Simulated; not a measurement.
We consider rock-salt SrTe, described by Hartree–Fock (plane waves, PAW).

Settings: plane-wave cutoff 460 eV, 8×8×8 k mesh, Fermi–Dirac smearing 0.01 eV, scalar-relativistic PAW data made under PBE.

Cell (relaxed at this level):

```cif
data_Sr4Te4
_chemical_formula_sum 'Sr4 Te4'
_space_group_name_H-M_alt 'Fm-3m'
_space_group_IT_number 225
_space_group_name_Hall '-F 4 2 3'
_cell_length_a 6.94297
_cell_length_b 6.94297
_cell_length_c 6.94297
_cell_angle_alpha 90.000
_cell_angle_beta 90.000
_cell_angle_gamma 90.000
loop_
_atom_site_label
_atom_site_type_symbol
_atom_site_symmetry_multiplicity
_atom_site_Wyckoff_symbol
_atom_site_fract_x
_atom_site_fract_y
_atom_site_fract_z
_atom_site_occupancy
Sr1 Sr 4 a 0.00000 0.00000 0.00000 1
Te1 Te 4 b 0.50000 0.50000 0.50000 1
```
(The calculation used a cell of 2 atoms; values per cell refer to that cell.)

Q: Give the computed bulk modulus, band gap, smallest direct gap on the k points sampled and pressure derivative B′ of the bulk modulus.

A: 
- bulk modulus = 30.1 GPa
- band gap = 7.99 eV (on the SCF k mesh)
- smallest direct gap on the k points sampled = 8.72 eV
- pressure derivative B′ of the bulk modulus = 4.3

Measured, for comparison: bulk modulus 39.5 GPa (temperature not stated, no zero-point or thermal correction; as tabulated in Roshan et al. (2021), arXiv:2110.13857). Computed (rounded) less measured: bulk modulus -24 %.

Note: the cell is over a tenth larger than the published one (another phase or state, or a fault of the published cell, is possible).

Spin–orbit coupling is not included; with these elements it can move the gap by several tenths of an eV or more.

Cost on a shared machine: roughly 25 core-minutes.
